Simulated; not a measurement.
According to the unnamed program at the PBE level (PAW), CuI in the zinc blende structure (F-43m) relaxes to a = 6.079 Å. Cu has 4 nearest neighbours from 2.63 Å (tetrahedral); I has 4 nearest neighbours from 2.63 Å (tetrahedral). Against the elements it lies at -0.14 eV/atom, with no fitted shifts.

The Kohn–Sham gap is 1.10 eV (direct). The valence maximum lies at Γ and the conduction minimum at Γ. HSE06 on the same cell gives 2.61 eV. Gap from PBE with spin–orbit coupling: 0.95 eV. The electron mass is 0.15 mₑ (isotropic).

An equation-of-state fit gives a bulk modulus of 39.0 GPa. The relaxed-ion elastic constants in GPa are C11 = 50.8, C12 = 33.1, C44 = 21.7. The elastic constants imply a Debye temperature near 180 K. Perturbation theory gives ε∞ = 6.37. Letting the ions move raises it to ε0 = 8.08. Born charges are Cu +1.11, I -1.11 e. The phonon dispersion is stable (no imaginary branch). Without the LO–TO term the highest mode at Γ lies at 15.2 meV. Bader charges are Cu +0.31, I -0.31 e.

Measured, for comparison: gap (eV) 3.12 [temperature not stated; as given in arXiv:2211.14644] against 1.10 (0.95 with spin–orbit coupling); HSE06 2.61; a (Å) 6.053 [temperature not stated; as given in arXiv:2305.18931] against 6.079; B₀ (GPa) 36.6 [temperature not stated; as given in Abhijith M. Gopakumar, M. K. Gupta, R. Mittal et al., Physical Chemistry Chemical Physics (2017), arXiv:1612.07068] against 39.0. The calculation is for a static lattice.

Symmetry was held in the PBE relaxation. No spin polarisation was allowed. The references are the lowest solids computed at this level, not always the standard phases. Spin–orbit coupling is left out wherever it is not named.

Potentials: the later of the program's two PAW sets.
